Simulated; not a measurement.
In plane-wave PAW HSE06, ZnCu2SnS4 in the tetragonal phase (I-4; Pearson symbol tI16) relaxes to a = 5.452 Å, c = 10.881 Å. Cu on 2a has 4 nearest neighbours from 2.34 Å (tetrahedral); Cu on 2c has 4 nearest neighbours from 2.33 Å (tetrahedral); Zn has 4 nearest neighbours from 2.35 Å (tetrahedral); Sn has 4 nearest neighbours from 2.42 Å (tetrahedral).

The Kohn–Sham gap is 1.44 eV (direct). The valence maximum lies at Γ and the conduction minimum at Γ. Gap from HSE06 with spin–orbit coupling: 1.43 eV (at the special points and the edges found without it).

An equation-of-state fit gives a bulk modulus of 70.4 GPa. Bader charges are Cu +0.49 to +0.50, Zn +0.97, Sn +1.59, S -0.89 e.

Measured, for comparison: c (Å) 10.871 [temperature not stated; as given in S. Poyyapakkam Ramkumar, Y. Gillet, A. Miglio et al., Physical review. B. (2016), arXiv:1610.05678] against 10.881. The calculation is for a static lattice.

The HSE06 relaxation kept the symmetry of its start. The run is not spin-polarised. The hybrid was solved on a coarse mesh, the path and, where they were found, the r²SCAN edge points; its band edges are the extreme levels among these. Scalar-relativistic: spin–orbit coupling is off unless named, which matters more the heavier the elements.

Potentials: the later of the program's two PAW sets.
